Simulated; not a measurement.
# SiO (singlet): CAM-B3LYP, wB97M-V over a scan of the distance Si1–O2, 6-31G, part 2 of 2

Gaussian basis; 6-31G, all electrons in the functionals. The steps go on from the part before.

## (14) wB97M-V, 1.355 Å

Input file in.yaml:

```yaml
crystal:
  periodic: [false, false, false]
  atoms:
    - {symbol: Si, position_ang: [0.000000, 0.000000, 0.000000]}
    - {symbol: O, position_ang: [0.000000, 0.000000, 1.355000]}
basis:
  gaussian: {orbitals: 6-31G}
hamiltonian: {xc: {name: wB97M-V}}
output: {forces: true, orbitals: {seedname: orbitals}}
```

Run with:

```console
dft run in.yaml --threads 1 --pin off --events-out ev --progress --plain --max-ram 2393MiB
```

Output, shortened:

```text
Functional definition: wB97M-V
  name "wB97M-V"
  cite "Mardirossian & Head-Gordon, J. Chem. Phys. 144, 214110 (2016) doi:10.1063/1.4952647"
  cite "Becke, J. Chem. Phys. 107, 8554 (1997) doi:10.1063/1.475007"
  cite "Vydrov & Van Voorhis, J. Chem. Phys. 133, 244103 (2010) doi:10.1063/1.3521275"
  # Of w^i u^j: cxij and so on, Table III.
[...]
  gx(w, u) = 1 - cx + cx01*u + cx10*w
  gss(w, u) = css00 + css04*u^4 + css10*w + css20*w^2 + css43*w^4*u^3
  gos(w, u) = cos00 + cos10*w + (cos20 + cos21*u)*w^2 + (cos60 + cos61*u)*w^6
[...]
      + integral(e_c_pw_mod_opposite_spin*gos(b97_w_opposite, b97_u_opposite)) + vv10(b, c)
218 factors; integrals over basis functions are off by at most 1.1e-4 eV
103 factors; integrals over basis functions are off by at most 2.9e-6 eV
[...]
mean field -9919.72736985 eV, -364.5432570094 hartree, gradient 6.0e-5 eV, S^2 0.000000; 0 other end points of the search recorded, 0 dependent functions left out
[...]
reference -9919.72739918 eV, -364.5432580871 hartree; 11, 11 occupied and 11, 11 virtual orbitals, 218 factors
Total energy: -9919.72739918 eV, -364.5432580871 hartree
Atom 0 at     0.000000     0.000000     0.000000 Å, force    -0.000000     0.000000   -20.580860 eV/Å
Atom 1 at     0.000000     0.000000     1.355000 Å, force     0.000000    -0.000000    20.580860 eV/Å
Dipole moment:     0.000000    -0.000000    -0.527080 e Å
```

Wall time 1.2 s (1 thread of Arm Neoverse V2, shared host).

## (15) wB97M-V, 1.509 Å

Input file in.yaml:

```yaml
crystal:
  periodic: [false, false, false]
  atoms:
    - {symbol: Si, position_ang: [0.000000, 0.000000, 0.000000]}
    - {symbol: O, position_ang: [0.000000, 0.000000, 1.508831]}
basis:
  gaussian: {orbitals: 6-31G}
hamiltonian: {xc: {name: wB97M-V}}
output: {orbitals: {seedname: orbitals}}
```

The command is unchanged.

Output, shortened:

```text
Functional definition: wB97M-V
  name "wB97M-V"
  cite "Mardirossian & Head-Gordon, J. Chem. Phys. 144, 214110 (2016) doi:10.1063/1.4952647"
  cite "Becke, J. Chem. Phys. 107, 8554 (1997) doi:10.1063/1.475007"
  cite "Vydrov & Van Voorhis, J. Chem. Phys. 133, 244103 (2010) doi:10.1063/1.3521275"
  # Of w^i u^j: cxij and so on, Table III.
[...]
  gx(w, u) = 1 - cx + cx01*u + cx10*w
  gss(w, u) = css00 + css04*u^4 + css10*w + css20*w^2 + css43*w^4*u^3
  gos(w, u) = cos00 + cos10*w + (cos20 + cos21*u)*w^2 + (cos60 + cos61*u)*w^6
[...]
      + integral(e_c_pw_mod_opposite_spin*gos(b97_w_opposite, b97_u_opposite)) + vv10(b, c)
216 factors; integrals over basis functions are off by at most 1.2e-4 eV
103 factors; integrals over basis functions are off by at most 3.0e-6 eV
[...]
mean field -9921.49189311 eV, -364.6081020429 hartree, gradient 5.7e-6 eV, S^2 0.000000; 0 other end points of the search recorded, 0 dependent functions left out
reference -9921.49192198 eV, -364.6081031041 hartree; 11, 11 occupied and 11, 11 virtual orbitals, 216 factors
Total energy: -9921.49192198 eV, -364.6081031041 hartree
```

Run time: 1.1 s. Hardware: 1 thread of Arm Neoverse V2, shared host.

## (16) wB97M-V, 1.679 Å

Input file in.yaml:

```yaml
crystal:
  periodic: [false, false, false]
  atoms:
    - {symbol: Si, position_ang: [0.000000, 0.000000, 0.000000]}
    - {symbol: O, position_ang: [0.000000, 0.000000, 1.679000]}
basis:
  gaussian: {orbitals: 6-31G}
magnetization: {spin_polarized: true, initial_magnetization: 0}
hamiltonian: {xc: {name: wB97M-V}}
output: {forces: true, orbitals: {seedname: orbitals}}
```

Launched as before.

Output, shortened:

```text
Functional definition: wB97M-V
  name "wB97M-V"
  cite "Mardirossian & Head-Gordon, J. Chem. Phys. 144, 214110 (2016) doi:10.1063/1.4952647"
  cite "Becke, J. Chem. Phys. 107, 8554 (1997) doi:10.1063/1.475007"
  cite "Vydrov & Van Voorhis, J. Chem. Phys. 133, 244103 (2010) doi:10.1063/1.3521275"
  # Of w^i u^j: cxij and so on, Table III.
[...]
  gx(w, u) = 1 - cx + cx01*u + cx10*w
  gss(w, u) = css00 + css04*u^4 + css10*w + css20*w^2 + css43*w^4*u^3
  gos(w, u) = cos00 + cos10*w + (cos20 + cos21*u)*w^2 + (cos60 + cos61*u)*w^6
[...]
      + integral(e_c_pw_mod_opposite_spin*gos(b97_w_opposite, b97_u_opposite)) + vv10(b, c)
215 factors; integrals over basis functions are off by at most 1.3e-4 eV
103 factors; integrals over basis functions are off by at most 3.1e-6 eV
[...]
mean field -9921.43687774 eV, -364.6060802653 hartree, gradient 2.1e-5 eV, S^2 0.000000; 0 other end points of the search recorded, 0 dependent functions left out
[...]
reference -9921.43690606 eV, -364.6060813062 hartree; 11, 11 occupied and 11, 11 virtual orbitals, 215 factors
Total energy: -9921.43690606 eV, -364.6060813062 hartree
Atom 0 at     0.000000     0.000000     0.000000 Å, force     0.000000     0.000000     3.836541 eV/Å
Atom 1 at     0.000000     0.000000     1.679000 Å, force    -0.000000     0.000000    -3.836541 eV/Å
Dipole moment:    -0.000000     0.000000    -0.697657 e Å
```

Wall time 2.2 s (1 thread of Arm Neoverse V2, shared host).

From the report: ⟨S²⟩ of the determinant 0.000 (pure singlet: 0.00).

From 1.509 Å: +0.055 eV.

## (17) wB97M-V, 1.878 Å

in.yaml: that of step 16 with these lines changed.

```diff
@@ -4,3 +4,3 @@
     - {symbol: Si, position_ang: [0.000000, 0.000000, 0.000000]}
-    - {symbol: O, position_ang: [0.000000, 0.000000, 1.679000]}
+    - {symbol: O, position_ang: [0.000000, 0.000000, 1.878000]}
 basis:
```

Launched as before.

Output, shortened:

```text
Functional definition: wB97M-V
  name "wB97M-V"
  cite "Mardirossian & Head-Gordon, J. Chem. Phys. 144, 214110 (2016) doi:10.1063/1.4952647"
  cite "Becke, J. Chem. Phys. 107, 8554 (1997) doi:10.1063/1.475007"
  cite "Vydrov & Van Voorhis, J. Chem. Phys. 133, 244103 (2010) doi:10.1063/1.3521275"
  # Of w^i u^j: cxij and so on, Table III.
[...]
  gx(w, u) = 1 - cx + cx01*u + cx10*w
  gss(w, u) = css00 + css04*u^4 + css10*w + css20*w^2 + css43*w^4*u^3
  gos(w, u) = cos00 + cos10*w + (cos20 + cos21*u)*w^2 + (cos60 + cos61*u)*w^6
[...]
      + integral(e_c_pw_mod_opposite_spin*gos(b97_w_opposite, b97_u_opposite)) + vv10(b, c)
215 factors; integrals over basis functions are off by at most 1.8e-4 eV
103 factors; integrals over basis functions are off by at most 3.1e-6 eV
[...]
mean field -9920.24975721 eV, -364.5624543909 hartree, gradient 3.1e-6 eV, S^2 0.000000; 2 other end points of the search recorded, 0 dependent functions left out
[...]
reference -9920.24978516 eV, -364.5624554178 hartree; 11, 11 occupied and 11, 11 virtual orbitals, 215 factors
Total energy: -9920.24978516 eV, -364.5624554178 hartree
Atom 0 at     0.000000     0.000000     0.000000 Å, force    -0.000000    -0.000000     7.391268 eV/Å
Atom 1 at     0.000000     0.000000     1.878000 Å, force    -0.000000    -0.000000    -7.391268 eV/Å
Dipole moment:    -0.000000    -0.000000    -0.800162 e Å
```

It took 2.7 s on 1 thread of Arm Neoverse V2, shared host.

From the report: ⟨S²⟩ of the determinant 0.000 (pure singlet: 0.00).

From 1.509 Å: +1.242 eV.

## (18) wB97M-V, 2.077 Å

Input file in.yaml:

```yaml
crystal:
  periodic: [false, false, false]
  atoms:
    - {symbol: Si, position_ang: [0.000000, 0.000000, 0.000000]}
    - {symbol: O, position_ang: [0.000000, 0.000000, 2.077000]}
basis:
  gaussian: {orbitals: 6-31G}
magnetization: {spin_polarized: true, initial_magnetization: 0}
hamiltonian: {xc: {name: wB97M-V}}
output: {orbitals: {seedname: orbitals}}
```

Same command.

Output, shortened:

```text
Functional definition: wB97M-V
  name "wB97M-V"
  cite "Mardirossian & Head-Gordon, J. Chem. Phys. 144, 214110 (2016) doi:10.1063/1.4952647"
  cite "Becke, J. Chem. Phys. 107, 8554 (1997) doi:10.1063/1.475007"
  cite "Vydrov & Van Voorhis, J. Chem. Phys. 133, 244103 (2010) doi:10.1063/1.3521275"
  # Of w^i u^j: cxij and so on, Table III.
[...]
  gx(w, u) = 1 - cx + cx01*u + cx10*w
  gss(w, u) = css00 + css04*u^4 + css10*w + css20*w^2 + css43*w^4*u^3
  gos(w, u) = cos00 + cos10*w + (cos20 + cos21*u)*w^2 + (cos60 + cos61*u)*w^6
[...]
      + integral(e_c_pw_mod_opposite_spin*gos(b97_w_opposite, b97_u_opposite)) + vv10(b, c)
215 factors; integrals over basis functions are off by at most 2.1e-4 eV
103 factors; integrals over basis functions are off by at most 3.1e-6 eV
[...]
mean field -9918.73091737 eV, -364.5066380561 hartree, gradient 6.3e-6 eV, S^2 0.365352; 6 other end points of the search recorded, 0 dependent functions left out
reference -9918.73094436 eV, -364.5066390480 hartree; 11, 11 occupied and 11, 11 virtual orbitals, 215 factors
Total energy: -9918.73094436 eV, -364.5066390480 hartree
```

It took 12 s on 1 thread of Arm Neoverse V2, shared host.

From the report: ⟨S²⟩ of the determinant 0.365 (pure singlet: 0.00).

From 1.509 Å: +2.761 eV.

## (19) wB97M-V, 2.383 Å

in.yaml: that of step 18 with these lines changed.

```diff
@@ -4,3 +4,3 @@
     - {symbol: Si, position_ang: [0.000000, 0.000000, 0.000000]}
-    - {symbol: O, position_ang: [0.000000, 0.000000, 2.077000]}
+    - {symbol: O, position_ang: [0.000000, 0.000000, 2.383000]}
 basis:
```

The command is unchanged.

Output, shortened:

```text
Functional definition: wB97M-V
  name "wB97M-V"
  cite "Mardirossian & Head-Gordon, J. Chem. Phys. 144, 214110 (2016) doi:10.1063/1.4952647"
  cite "Becke, J. Chem. Phys. 107, 8554 (1997) doi:10.1063/1.475007"
  cite "Vydrov & Van Voorhis, J. Chem. Phys. 133, 244103 (2010) doi:10.1063/1.3521275"
  # Of w^i u^j: cxij and so on, Table III.
[...]
  gx(w, u) = 1 - cx + cx01*u + cx10*w
  gss(w, u) = css00 + css04*u^4 + css10*w + css20*w^2 + css43*w^4*u^3
  gos(w, u) = cos00 + cos10*w + (cos20 + cos21*u)*w^2 + (cos60 + cos61*u)*w^6
[...]
      + integral(e_c_pw_mod_opposite_spin*gos(b97_w_opposite, b97_u_opposite)) + vv10(b, c)
215 factors; integrals over basis functions are off by at most 2.2e-4 eV
103 factors; integrals over basis functions are off by at most 3.1e-6 eV
[...]
mean field -9917.13975767 eV, -364.4481640156 hartree, gradient 2.9e-5 eV, S^2 0.995667; 6 other end points of the search recorded, 0 dependent functions left out
reference -9917.13978379 eV, -364.4481649754 hartree; 11, 11 occupied and 11, 11 virtual orbitals, 215 factors
Total energy: -9917.13978379 eV, -364.4481649754 hartree
```

Run time: 6 s. Hardware: 1 thread of Arm Neoverse V2, shared host.

From the report: ⟨S²⟩ of the determinant 0.996 (pure singlet: 0.00). The determinant is far from a pure spin state, so its energy mixes those of several spin states (harmless only where they are near-degenerate, as at dissociation).

From 1.509 Å: +4.352 eV.

## (20) wB97M-V, 2.770 Å

in.yaml: that of step 19 with these lines changed.

```diff
@@ -4,3 +4,3 @@
     - {symbol: Si, position_ang: [0.000000, 0.000000, 0.000000]}
-    - {symbol: O, position_ang: [0.000000, 0.000000, 2.383000]}
+    - {symbol: O, position_ang: [0.000000, 0.000000, 2.770000]}
 basis:
```

The command is unchanged.

Output, shortened:

```text
Functional definition: wB97M-V
  name "wB97M-V"
  cite "Mardirossian & Head-Gordon, J. Chem. Phys. 144, 214110 (2016) doi:10.1063/1.4952647"
  cite "Becke, J. Chem. Phys. 107, 8554 (1997) doi:10.1063/1.475007"
  cite "Vydrov & Van Voorhis, J. Chem. Phys. 133, 244103 (2010) doi:10.1063/1.3521275"
  # Of w^i u^j: cxij and so on, Table III.
[...]
  gx(w, u) = 1 - cx + cx01*u + cx10*w
  gss(w, u) = css00 + css04*u^4 + css10*w + css20*w^2 + css43*w^4*u^3
  gos(w, u) = cos00 + cos10*w + (cos20 + cos21*u)*w^2 + (cos60 + cos61*u)*w^6
[...]
      + integral(e_c_pw_mod_opposite_spin*gos(b97_w_opposite, b97_u_opposite)) + vv10(b, c)
215 factors; integrals over basis functions are off by at most 2.9e-4 eV
103 factors; integrals over basis functions are off by at most 3.1e-6 eV
[...]
mean field -9915.98084476 eV, -364.4055747517 hartree, gradient 1.2e-5 eV, S^2 1.446514; 10 other end points of the search recorded, 0 dependent functions left out
reference -9915.98087045 eV, -364.4055756956 hartree; 11, 11 occupied and 11, 11 virtual orbitals, 215 factors
Total energy: -9915.98087045 eV, -364.4055756956 hartree
```

It took 13 s on 1 thread of Arm Neoverse V2, shared host.

From the report: ⟨S²⟩ of the determinant 1.447 (pure singlet: 0.00). The determinant is far from a pure spin state, so its energy mixes those of several spin states (harmless only where they are near-degenerate, as at dissociation).

From 1.509 Å: +5.511 eV.

## (21) wB97M-V, 3.259 Å

in.yaml: that of step 20 with these lines changed.

```diff
@@ -4,3 +4,3 @@
     - {symbol: Si, position_ang: [0.000000, 0.000000, 0.000000]}
-    - {symbol: O, position_ang: [0.000000, 0.000000, 2.770000]}
+    - {symbol: O, position_ang: [0.000000, 0.000000, 3.259000]}
 basis:
```

Launched as before.

Output, shortened:

```text
Functional definition: wB97M-V
  name "wB97M-V"
  cite "Mardirossian & Head-Gordon, J. Chem. Phys. 144, 214110 (2016) doi:10.1063/1.4952647"
  cite "Becke, J. Chem. Phys. 107, 8554 (1997) doi:10.1063/1.475007"
  cite "Vydrov & Van Voorhis, J. Chem. Phys. 133, 244103 (2010) doi:10.1063/1.3521275"
  # Of w^i u^j: cxij and so on, Table III.
[...]
  gx(w, u) = 1 - cx + cx01*u + cx10*w
  gss(w, u) = css00 + css04*u^4 + css10*w + css20*w^2 + css43*w^4*u^3
  gos(w, u) = cos00 + cos10*w + (cos20 + cos21*u)*w^2 + (cos60 + cos61*u)*w^6
[...]
      + integral(e_c_pw_mod_opposite_spin*gos(b97_w_opposite, b97_u_opposite)) + vv10(b, c)
215 factors; integrals over basis functions are off by at most 2.4e-4 eV
103 factors; integrals over basis functions are off by at most 3.2e-6 eV
[...]
mean field -9915.39487036 eV, -364.3840405895 hartree, gradient 3.8e-6 eV, S^2 1.798574; 9 other end points of the search recorded, 0 dependent functions left out
reference -9915.39489719 eV, -364.3840415758 hartree; 11, 11 occupied and 11, 11 virtual orbitals, 215 factors
Total energy: -9915.39489719 eV, -364.3840415758 hartree
```

Wall time 11 s (1 thread of Arm Neoverse V2, shared host).

From the report: ⟨S²⟩ of the determinant 1.799 (pure singlet: 0.00). The determinant is far from a pure spin state, so its energy mixes those of several spin states (harmless only where they are near-degenerate, as at dissociation).

From 1.509 Å: +6.097 eV.

## (22) wB97M-V, 4.140 Å

Input file in.yaml:

```yaml
crystal:
  periodic: [false, false, false]
  atoms:
    - {symbol: Si, position_ang: [0.000000, 0.000000, 0.000000]}
    - {symbol: O, position_ang: [0.000000, 0.000000, 4.140000]}
basis:
  gaussian: {orbitals: 6-31G}
magnetization: {spin_polarized: true, initial_magnetization: 0}
hamiltonian: {xc: {name: wB97M-V}}
output: {forces: true, orbitals: {seedname: orbitals}}
```

Launched as before.

Output, shortened:

```text
Functional definition: wB97M-V
  name "wB97M-V"
  cite "Mardirossian & Head-Gordon, J. Chem. Phys. 144, 214110 (2016) doi:10.1063/1.4952647"
  cite "Becke, J. Chem. Phys. 107, 8554 (1997) doi:10.1063/1.475007"
  cite "Vydrov & Van Voorhis, J. Chem. Phys. 133, 244103 (2010) doi:10.1063/1.3521275"
  # Of w^i u^j: cxij and so on, Table III.
[...]
  gx(w, u) = 1 - cx + cx01*u + cx10*w
  gss(w, u) = css00 + css04*u^4 + css10*w + css20*w^2 + css43*w^4*u^3
  gos(w, u) = cos00 + cos10*w + (cos20 + cos21*u)*w^2 + (cos60 + cos61*u)*w^6
[...]
      + integral(e_c_pw_mod_opposite_spin*gos(b97_w_opposite, b97_u_opposite)) + vv10(b, c)
215 factors; integrals over basis functions are off by at most 4.1e-4 eV
103 factors; integrals over basis functions are off by at most 3.4e-6 eV
[...]
mean field -9915.11268474 eV, -364.3736704596 hartree, gradient 5.2e-9 eV, S^2 2.000867; 7 other end points of the search recorded, 0 dependent functions left out
[...]
reference -9915.11271203 eV, -364.3736714624 hartree; 11, 11 occupied and 11, 11 virtual orbitals, 215 factors
Total energy: -9915.11271203 eV, -364.3736714624 hartree
Atom 0 at     0.000000     0.000000     0.000000 Å, force     0.000000     0.000000     0.084583 eV/Å
Atom 1 at     0.000000     0.000000     4.140000 Å, force    -0.000000     0.000000    -0.084583 eV/Å
Dipole moment:    -0.000000     0.000000     0.022867 e Å
```

Run time: 25 s. Hardware: 1 thread of Arm Neoverse V2, shared host.

From the report: ⟨S²⟩ of the determinant 2.001 (pure singlet: 0.00). The determinant is far from a pure spin state, so its energy mixes those of several spin states (harmless only where they are near-degenerate, as at dissociation).

From 1.509 Å: +6.379 eV.

## (23) wB97M-V, 5.171 Å

Input file in.yaml:

```yaml
crystal:
  periodic: [false, false, false]
  atoms:
    - {symbol: Si, position_ang: [0.000000, 0.000000, 0.000000]}
    - {symbol: O, position_ang: [0.000000, 0.000000, 5.171000]}
basis:
  gaussian: {orbitals: 6-31G}
magnetization: {spin_polarized: true, initial_magnetization: 0}
hamiltonian: {xc: {name: wB97M-V}}
output: {orbitals: {seedname: orbitals}}
```

The command is unchanged.

Output, shortened:

```text
Functional definition: wB97M-V
  name "wB97M-V"
  cite "Mardirossian & Head-Gordon, J. Chem. Phys. 144, 214110 (2016) doi:10.1063/1.4952647"
  cite "Becke, J. Chem. Phys. 107, 8554 (1997) doi:10.1063/1.475007"
  cite "Vydrov & Van Voorhis, J. Chem. Phys. 133, 244103 (2010) doi:10.1063/1.3521275"
  # Of w^i u^j: cxij and so on, Table III.
[...]
  gx(w, u) = 1 - cx + cx01*u + cx10*w
  gss(w, u) = css00 + css04*u^4 + css10*w + css20*w^2 + css43*w^4*u^3
  gos(w, u) = cos00 + cos10*w + (cos20 + cos21*u)*w^2 + (cos60 + cos61*u)*w^6
[...]
      + integral(e_c_pw_mod_opposite_spin*gos(b97_w_opposite, b97_u_opposite)) + vv10(b, c)
215 factors; integrals over basis functions are off by at most 1.4e-4 eV
103 factors; integrals over basis functions are off by at most 3.5e-6 eV
[...]
mean field -9915.06642318 eV, -364.3719703786 hartree, gradient 2.0e-6 eV, S^2 2.001966; 13 other end points of the search recorded, 0 dependent functions left out
reference -9915.06645039 eV, -364.3719713783 hartree; 11, 11 occupied and 11, 11 virtual orbitals, 215 factors
Total energy: -9915.06645039 eV, -364.3719713783 hartree
```

Run time: 60 s. Hardware: 1 thread of Arm Neoverse V2, shared host.

From the report: ⟨S²⟩ of the determinant 2.002 (pure singlet: 0.00). The determinant is far from a pure spin state, so its energy mixes those of several spin states (harmless only where they are near-degenerate, as at dissociation).

From 1.509 Å: +6.425 eV.

## (24) The comparison

The yardstick is full CI for this spin, exact in this basis with these frozen cores. It comes from earlier runs at the same points. Energies in eV, counted from 1.509 Å; blanks weren't run or aren't comparable.

| level | 1.225 Å | 1.355 Å | 1.509 Å | 1.679 Å | 1.878 Å | 2.077 Å | 2.383 Å | 2.770 Å | 3.259 Å | 4.140 Å | 5.171 Å |
| --- | --- | --- | --- | --- | --- | --- | --- | --- | --- | --- | --- |
| FCI | 6.411 | 1.985 | 0.000 | -0.227 | 0.566 | 1.678 | 3.258 | 4.601 | 5.384 | 5.717 | 5.770 |
| CAM-B3LYP | 5.911 | 1.721 | 0.000 | 0.076 | 1.258 | 2.676 | 4.177 | 5.292 | 5.866 | 6.173 | 6.221 |
| wB97M-V | 6.013 | 1.765 | 0.000 | 0.055 | 1.242 | 2.761 | 4.352 | 5.511 | 6.097 | 6.379 | 6.425 |

Largest miss and mean time a point (FCI took 54 s a point; shared hosts):

| level | largest miss (eV) | where | time a point |
| --- | --- | --- | --- |
| CAM-B3LYP | +0.997 | 2.077 Å | 2.4 s |
| wB97M-V | +1.095 | 2.383 Å | 12 s |

## (25) Outcome

What follows sums up all 2 parts.

| quantity | value |
| --- | --- |
| span of the FCI curve | 6.638 eV |
| largest miss, CAM-B3LYP | +0.997 eV (2.077 Å) |
| largest miss, wB97M-V | +1.095 eV (2.383 Å) |

Of the functionals, CAM-B3LYP keep the smallest largest miss at the points compared (at most 0.997 eV) and wB97M-V strays most (1.095 eV, at 2.383 Å). CAM-B3LYP, wB97M-V clearly break the spin symmetry at some points (⟨S²⟩ up to 2.00 above the pure value), so energy there is bought with a mixed spin. Functionals and the yardstick converge differently with the basis, so part of each miss in 6-31G is the basis.
